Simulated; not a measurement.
# C2H6Si: one molecule under many settings

Aim: run C2H6Si under a spread of inputs, and see what each costs and gives.

Computed with an electronic-structure code, Gaussian basis. Level: the settings change from run to run.

## (1) The relaxed structure

The structure was relaxed beforehand with PBE0-D4 in a triple-zeta def2 set.

SMILES `C1C[SiH2]1`, 9 atoms, charge 0, spin multiplicity 1.

Atoms are counted from 1 here; the program's logs count them from 0.

Bond lengths: C1–C2 1.543 Å, C1–Si3 1.847 Å, C1–H4 1.085 Å, C1–H5 1.085 Å, C2–Si3 1.847 Å, C2–H6 1.085 Å, C2–H7 1.085 Å, Si3–H8 1.478 Å, Si3–H9 1.478 Å. Angles: C2–C1–Si3 65.3°, C2–C1–H4 116.3°, C2–C1–H5 116.3°, Si3–C1–H4 119.2°, Si3–C1–H5 119.2°, H4–C1–H5 112.7°, C1–C2–Si3 65.3°, C1–C2–H6 116.3°, C1–C2–H7 116.3°, Si3–C2–H6 119.2°, Si3–C2–H7 119.2°, H6–C2–H7 112.7°, C1–Si3–C2 49.4°, C1–Si3–H8 119.3°, C1–Si3–H9 119.3°, C2–Si3–H8 119.3°, C2–Si3–H9 119.3°, H8–Si3–H9 114.8°.

## (2) CAM-B3LYP/x2c-TZVPPall

This run has density fitting with def2-universal-jkfit, finite nuclei.

The input, in.yaml:

```yaml
crystal:
  periodic: [false, false, false]
  atoms:
    - {symbol: C, position_ang: [-0.245478, -0.166303, -0.915968]}
    - {symbol: C, position_ang: [0.972272, -0.007723, 0.017554]}
    - {symbol: Si, position_ang: [-0.666974, 0.151549, 0.854371]}
    - {symbol: H, position_ang: [-0.408704, -1.155840, -1.329937]}
    - {symbol: H, position_ang: [-0.398047, 0.622216, -1.645474]}
    - {symbol: H, position_ang: [1.567738, -0.898812, 0.186652]}
    - {symbol: H, position_ang: [1.579810, 0.878930, -0.130543]}
    - {symbol: H, position_ang: [-1.148896, 1.490408, 1.254478]}
    - {symbol: H, position_ang: [-1.163219, -0.960823, 1.691768]}
basis:
  gaussian: {orbitals: x2c-TZVPPall, fitting: {mean_field: def2-universal-jkfit}, nuclear_model: gaussian}
hamiltonian: {xc: {name: CAM-B3LYP}}
output: {forces: true}
```

Command:

```console
$ dft run in.yaml --threads 2 --pin off --events-out ev --progress --plain --max-ram 4352MiB
```

The program printed, shortened:

```text
Functional definition: CAM-B3LYP
  name "CAM-B3LYP"
  cite "Yanai, Tew & Handy, Chem. Phys. Lett. 393, 51 (2004) doi:10.1016/j.cplett.2004.06.011"
  cite "Iikura, Tsuneda, Yanai & Hirao, J. Chem. Phys. 115, 3540 (2001) doi:10.1063/1.1383587"
  cite "Becke, Phys. Rev. A 38, 3098 (1988) doi:10.1103/PhysRevA.38.3098"
  cite "Lee, Yang & Parr, Phys. Rev. B 37, 785 (1988) doi:10.1103/PhysRevB.37.785"
  cite "Vosko, Wilk & Nusair, Can. J. Phys. 58, 1200 (1980) doi:10.1139/p80-159"
[...]
  # Exact exchange under (alpha + beta erf(omega r))/r, Becke's under what is left of 1/r.
[...]
386 factors; integrals over basis functions are off by at most 1.1e0 eV
386 factors; integrals over basis functions are off by at most 7.5e-6 eV
[...]
mean field -10065.57103257 eV, -369.9029127579 hartree, gradient 6.1e-5 eV, S^2 0.000000; 0 other end points of the search recorded, 0 dependent functions left out
[...]
reference -10065.57115339 eV, -369.9029171980 hartree; 16, 16 occupied and 172, 172 virtual orbitals, 386 factors
Total energy: -10065.57115339 eV, -369.9029171980 hartree
Relativity: scalar
Atom 0 at    -0.245478    -0.166303    -0.915968 Å, force    -0.156727    -0.003328    -0.023138 eV/Å
Atom 1 at     0.972272    -0.007723     0.017554 Å, force     0.061333     0.025315     0.143698 eV/Å
Atom 2 at    -0.666974     0.151549     0.854371 Å, force     0.030333    -0.007002    -0.038517 eV/Å
Atom 3 at    -0.408704    -1.155840    -1.329937 Å, force     0.030871     0.105056     0.022802 eV/Å
Atom 4 at    -0.398047     0.622216    -1.645474 Å, force     0.030548    -0.091491     0.056881 eV/Å
Atom 5 at     1.567738    -0.898812     0.186652 Å, force    -0.045703     0.095002    -0.037438 eV/Å
Atom 6 at     1.579810     0.878930    -0.130543 Å, force    -0.047667    -0.101027    -0.001605 eV/Å
Atom 7 at    -1.148896     1.490408     1.254478 Å, force     0.047880    -0.158360    -0.034943 eV/Å
Atom 8 at    -1.163219    -0.960823     1.691768 Å, force     0.049130     0.135834    -0.087739 eV/Å
Dipole moment:    -0.003608     0.000834     0.004570 e Å
```

Wall time 3.1 s (2 threads of Intel Xeon Platinum 8175M at 2.50GHz, shared host).

Largest force 0.169 eV/Å, dipole 0.03 D.

## (3) wPBEh/def2-TZVPP

This run has atoms shaken by 0.03 Å.

The input, in.yaml:

```yaml
crystal:
  periodic: [false, false, false]
  atoms:
    - {symbol: C, position_ang: [-0.209226, -0.174904, -0.897870]}
    - {symbol: C, position_ang: [0.975631, -0.085189, 0.030755]}
    - {symbol: Si, position_ang: [-0.652033, 0.080788, 0.876061]}
    - {symbol: H, position_ang: [-0.432654, -1.199277, -1.313574]}
    - {symbol: H, position_ang: [-0.391078, 0.627794, -1.644353]}
    - {symbol: H, position_ang: [1.579048, -0.838960, 0.159941]}
    - {symbol: H, position_ang: [1.583829, 0.867076, -0.127024]}
    - {symbol: H, position_ang: [-1.132086, 1.461990, 1.255884]}
    - {symbol: H, position_ang: [-1.126927, -0.942238, 1.700958]}
basis:
  gaussian: {orbitals: def2-TZVPP}
hamiltonian: {xc: {name: wPBEh}}
output: {forces: true}
```

The command is unchanged.

The program printed, shortened:

```text
Functional definition: wPBEh
  name "wPBEh"
  cite "Heyd, Scuseria & Ernzerhof, J. Chem. Phys. 118, 8207 (2003) doi:10.1063/1.1564060"
  cite "Krukau, Vydrov, Izmaylov & Scuseria, J. Chem. Phys. 125, 224106 (2006) doi:10.1063/1.2404663"
  cite "Heyd & Scuseria, J. Chem. Phys. 120, 7274 (2004) doi:10.1063/1.1668634"
  cite "Ernzerhof & Perdew, J. Chem. Phys. 109, 3313 (1998) doi:10.1063/1.476928"
  cite "Perdew, Burke & Ernzerhof, Phys. Rev. Lett. 77, 3865 (1996) doi:10.1103/PhysRevLett.77.3865"
  parent pbe
[...]
1005 factors; their error is unknown
102 factors; integrals over basis functions are off by at most 5.5e-7 eV
[...]
mean field -10043.46232145 eV, -369.0904326099 hartree, gradient 4.0e-5 eV, S^2 0.000000; 0 other end points of the search recorded, 0 dependent functions left out
[...]
reference -10043.46236048 eV, -369.0904340442 hartree; 16, 16 occupied and 172, 172 virtual orbitals, 1005 factors
Total energy: -10043.46236048 eV, -369.0904340442 hartree
Atom 0 at    -0.209226    -0.174904    -0.897870 Å, force    -1.139450    -1.256663    -1.347615 eV/Å
Atom 1 at     0.975631    -0.085189     0.030755 Å, force    -1.474492     5.985278    -0.768804 eV/Å
Atom 2 at    -0.652033     0.080788     0.876061 Å, force     0.300885     2.120711    -0.728062 eV/Å
Atom 3 at    -0.432654    -1.199277    -1.313574 Å, force     0.292405     1.174528     0.339487 eV/Å
Atom 4 at    -0.391078     0.627794    -1.644353 Å, force     0.260579    -0.624201     0.640759 eV/Å
Atom 5 at     1.579048    -0.838960     0.159941 Å, force     3.002770    -4.295634     0.603320 eV/Å
Atom 6 at     1.583829     0.867076    -0.127024 Å, force    -0.855839    -1.232593     0.410848 eV/Å
Atom 7 at    -1.132086     1.461990     1.255884 Å, force     0.235653    -0.516653    -0.048464 eV/Å
Atom 8 at    -1.126927    -0.942238     1.700958 Å, force    -0.622511    -1.354775     0.898531 eV/Å
Dipole moment:     0.011532    -0.043862    -0.011198 e Å
```

It took 4 s on 2 threads of Intel Xeon Platinum 8175M at 2.50GHz, shared host; peak memory 0.4 GiB.

Largest force 6.212 eV/Å, dipole 0.22 D.

## (4) revPBE0/aug-cc-pVDZ

Set apart from the defaults: charge -1, multiplicity 2, density fitting with cc-pVTZ-jkfit.

The input, in.yaml:

```yaml
crystal:
  periodic: [false, false, false]
  atoms:
    - {symbol: C, position_ang: [-0.245478, -0.166303, -0.915968]}
    - {symbol: C, position_ang: [0.972272, -0.007723, 0.017554]}
    - {symbol: Si, position_ang: [-0.666974, 0.151549, 0.854371]}
    - {symbol: H, position_ang: [-0.408704, -1.155840, -1.329937]}
    - {symbol: H, position_ang: [-0.398047, 0.622216, -1.645474]}
    - {symbol: H, position_ang: [1.567738, -0.898812, 0.186652]}
    - {symbol: H, position_ang: [1.579810, 0.878930, -0.130543]}
    - {symbol: H, position_ang: [-1.148896, 1.490408, 1.254478]}
    - {symbol: H, position_ang: [-1.163219, -0.960823, 1.691768]}
basis:
  gaussian: {orbitals: aug-cc-pVDZ, fitting: {mean_field: cc-pVTZ-jkfit}}
total_charge: -1
magnetization: {spin_polarized: true, initial_magnetization: 1}
hamiltonian: {xc: {name: revPBE0}}
output: {forces: true}
```

The command is unchanged.

The program printed, shortened:

```text
Functional definition: revPBE0
  name "revPBE0"
  cite "Zhang & Yang, Phys. Rev. Lett. 80, 890 (1998) doi:10.1103/PhysRevLett.80.890"
  cite "Adamo & Barone, J. Chem. Phys. 110, 6158 (1999) doi:10.1063/1.478522"
  cite "Perdew, Burke & Ernzerhof, Phys. Rev. Lett. 77, 3865 (1996) doi:10.1103/PhysRevLett.77.3865"
[...]
459 factors; integrals over basis functions are off by at most 2.8e-1 eV
[...]
mean field -10045.73470867 eV, -369.1739412999 hartree, gradient 9.0e-6 eV, S^2 0.750028; 20 other end points of the search recorded, 0 dependent functions left out
[...]
reference -10045.73477025 eV, -369.1739435632 hartree; 17, 16 occupied and 110, 111 virtual orbitals, 459 factors
Total energy: -10045.73477025 eV, -369.1739435632 hartree
Atom 0 at    -0.245478    -0.166303    -0.915968 Å, force     0.137888    -0.220617    -0.273263 eV/Å
Atom 1 at     0.972272    -0.007723     0.017554 Å, force     0.108724     0.286790    -0.241123 eV/Å
Atom 2 at    -0.666974     0.151549     0.854371 Å, force    -0.176444     0.273875     0.472355 eV/Å
Atom 3 at    -0.408704    -1.155840    -1.329937 Å, force    -0.067090    -0.273320    -0.112607 eV/Å
Atom 4 at    -0.398047     0.622216    -1.645474 Å, force    -0.022077     0.222266    -0.146668 eV/Å
Atom 5 at     1.567738    -0.898812     0.186652 Å, force     0.104565    -0.240243     0.036805 eV/Å
Atom 6 at     1.579810     0.878930    -0.130543 Å, force     0.174420     0.053967     0.033127 eV/Å
Atom 7 at    -1.148896     1.490408     1.254478 Å, force    -0.130012     0.143990     0.089230 eV/Å
Atom 8 at    -1.163219    -0.960823     1.691768 Å, force    -0.129975    -0.246710     0.142143 eV/Å
Dipole moment:    -2.505012    -2.460844     0.455655 e Å
```

It took 46 s on 2 threads of Intel Xeon Platinum 8175M at 2.50GHz, shared host.

Largest force 0.574 eV/Å, ⟨S²⟩ 0.750.

## (5) B2PLYP/def2-TZVP

Set apart from the defaults: high accuracy.

in.yaml: that of step 4 with these lines changed.

```diff
@@ -13,6 +13,5 @@
 basis:
-  gaussian: {orbitals: aug-cc-pVDZ, fitting: {mean_field: cc-pVTZ-jkfit}}
-total_charge: -1
-magnetization: {spin_polarized: true, initial_magnetization: 1}
-hamiltonian: {xc: {name: revPBE0}}
+  gaussian: {orbitals: def2-TZVP}
+hamiltonian: {xc: {name: B2PLYP}}
+accuracy: high
 output: {forces: true}
```

Launched as before.

The program printed, shortened:

```text
Functional definition: B2PLYP
  name "B2PLYP"
  cite "Grimme, J. Chem. Phys. 124, 034108 (2006) doi:10.1063/1.2148954"
  cite "Becke, Phys. Rev. A 38, 3098 (1988) doi:10.1103/PhysRevA.38.3098"
  cite "Lee, Yang & Parr, Phys. Rev. B 37, 785 (1988) doi:10.1103/PhysRevB.37.785"
[...]
2526 factors; integrals over basis functions are off by at most 3.7e-9 eV
[...]
mean field -10039.62123631 eV, -368.9492753349 hartree, gradient 5.7e-8 eV, S^2 0.000000; 0 other end points of the search recorded, 0 dependent functions left out
7 core orbitals not correlated: weight in the atoms' cores, before any rotation towards them, 1.000 or more for the frozen orbitals, at most 0.000 for the correlated occupied ones
reference -10039.62126329 eV, -368.9492763261 hartree; 9, 9 occupied and 119, 119 virtual orbitals, 2526 factors
second order -15.09794796 eV of doubles, -0.00000000 eV of singles
[...]
Total energy: -10043.69770924 eV, -369.0990829516 hartree
Atom 0 at    -0.245478    -0.166303    -0.915968 Å, force    -0.186357    -0.043077    -0.247108 eV/Å
Atom 1 at     0.972272    -0.007723     0.017554 Å, force     0.289080     0.019198     0.117019 eV/Å
Atom 2 at    -0.666974     0.151549     0.854371 Å, force    -0.171300     0.039681     0.216577 eV/Å
Atom 3 at    -0.408704    -1.155840    -1.329937 Å, force     0.019964     0.058116     0.012961 eV/Å
Atom 4 at    -0.398047     0.622216    -1.645474 Å, force     0.020154    -0.050641     0.031486 eV/Å
Atom 5 at     1.567738    -0.898812     0.186652 Å, force    -0.026058     0.052005    -0.023750 eV/Å
Atom 6 at     1.579810     0.878930    -0.130543 Å, force    -0.027403    -0.056250    -0.003596 eV/Å
Atom 7 at    -1.148896     1.490408     1.254478 Å, force     0.040439    -0.137371    -0.028836 eV/Å
Atom 8 at    -1.163219    -0.960823     1.691768 Å, force     0.041480     0.118339    -0.074753 eV/Å
Dipole moment:     0.003623    -0.000840    -0.004577 e Å
```

Wall time 23 s (2 threads of Intel Xeon Platinum 8175M at 2.50GHz, shared host); peak memory 0.64 GiB.

Largest force 0.312 eV/Å, dipole 0.03 D.

## (6) BLYP/STO-3G

Set apart from the defaults: finite nuclei, D4 dispersion.

in.yaml: that of step 5 with these lines changed.

```diff
@@ -13,5 +13,4 @@
 basis:
-  gaussian: {orbitals: def2-TZVP}
-hamiltonian: {xc: {name: B2PLYP}}
-accuracy: high
+  gaussian: {orbitals: STO-3G, nuclear_model: gaussian}
+hamiltonian: {xc: {name: BLYP}, dispersion: d4}
 output: {forces: true}
```

Launched as before.

The program printed, shortened:

```text
Functional definition: BLYP
  name "BLYP"
  cite "Becke, Phys. Rev. A 38, 3098 (1988) doi:10.1103/PhysRevA.38.3098"
  cite "Lee, Yang & Parr, Phys. Rev. B 37, 785 (1988) doi:10.1103/PhysRevB.37.785"
[...]
313 factors; integrals over basis functions are off by at most 3.8e-5 eV
[...]
mean field -9928.52161463 eV, -364.8664395441 hartree, gradient 5.7e-5 eV, S^2 0.000000; 0 other end points of the search recorded, 0 dependent functions left out
[...]
reference -9928.52184217 eV, -364.8664479061 hartree; 16, 16 occupied and 9, 9 virtual orbitals, 313 factors
Total energy: -9928.85158478 eV, -364.8785657232 hartree
Atom 0 at    -0.245478    -0.166303    -0.915968 Å, force    -0.734785     0.003653    -0.003779 eV/Å
Atom 1 at     0.972272    -0.007723     0.017554 Å, force     0.184169     0.123740     0.700258 eV/Å
Atom 2 at    -0.666974     0.151549     0.854371 Å, force    -0.627460     0.145304     0.793642 eV/Å
Atom 3 at    -0.408704    -1.155840    -1.329937 Å, force    -0.061873    -0.593469    -0.328304 eV/Å
Atom 4 at    -0.398047     0.622216    -1.645474 Å, force    -0.054131     0.444016    -0.513614 eV/Å
Atom 5 at     1.567738    -0.898812     0.186652 Å, force     0.425600    -0.530040     0.043923 eV/Å
Atom 6 at     1.579810     0.878930    -0.130543 Å, force     0.431801     0.507989    -0.139730 eV/Å
Atom 7 at    -1.148896     1.490408     1.254478 Å, force     0.215758    -0.542886    -0.188175 eV/Å
Atom 8 at    -1.163219    -0.960823     1.691768 Å, force     0.220921     0.441693    -0.364221 eV/Å
Dipole moment:    -0.088365     0.020457     0.111799 e Å
```

It took 0.7 s on 2 threads of Intel Xeon Platinum 8175M at 2.50GHz, shared host.

Largest force 1.022 eV/Å, dipole 0.69 D.

(Part 1 of 2 ends here.)
